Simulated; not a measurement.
# Work function of Ca(110) slab by several functionals

All runs by the program (plane waves, PAW, no spin-orbit coupling): 9 layers on the in-plane lattice of PBE, ions relaxed at each level.

```csv
level,work function (eV),rough cost against PBE (one kind of shared host)
LDA,2.90,within a factor of 2
PBE,…,1
PBEsol,…,within a factor of 2
r2SCAN,2.86,about 2 times
```

**Question.** Complete the blanks.

**Answer.** 
- PBE, work function (eV): 2.82
- PBEsol, work function (eV): 2.84

**Question.** Which level lies nearest to measurement, and on which side does PBE miss?

**Answer.** Measured (a polycrystalline sample, not this face): 2.87 eV (measured; Richard Tran, Xiang-Guo Li, Joseph H. Montoya et al., Surface Science (2019), arXiv:1902.07811). Misses: LDA +0.03, PBE -0.05, PBEsol -0.03, r2SCAN -0.01 eV. Nearest is r2SCAN, though measured values of one face scatter by 0.1 eV or more.

The program is a quantum-chemistry and plane-wave code.
